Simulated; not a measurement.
System: rock-salt RbCl. Method: r²SCAN0 (plane waves, PAW).

Settings: plane-wave cutoff 520 eV, 8×8×8 k mesh, Fermi–Dirac smearing 0.01 eV, scalar-relativistic PAW data made under PBE.

Cell (relaxed at this level):

```yaml
crystal:
  lattice:
    - [0.00000, 3.29935, 3.29935]
    - [3.29935, 0.00000, 3.29935]
    - [3.29935, 3.29935, 0.00000]
  atoms:
    - { symbol: Rb, position: [0.00000, 0.00000, 0.00000] }
    - { symbol: Cl, position: [0.50000, 0.50000, 0.50000] }
```

Question: Give the computed bulk modulus B0, band gap and pressure derivative B′ of the bulk modulus.

Answer: 
- bulk modulus B0: 17.0 GPa
- band gap: 7.31 eV (on the SCF k mesh)
- pressure derivative B′ of the bulk modulus: 5.2

Measured, for comparison: band gap 8.5 eV (temperature not stated, not corrected to a static lattice, our sources range from 8.29 to 8.50; as tabulated in Aguado et al. (1998), arXiv:cond-mat/9809176); bulk modulus 18.7 GPa (4 K, zero-point motion not removed; as tabulated in Doll and Stoll (1998), arXiv:cond-mat/9801031). Computed (rounded) less measured: bulk modulus -9 %.

Spin–orbit coupling is not included.

The computed numbers hold no vibrational or temperature effects.
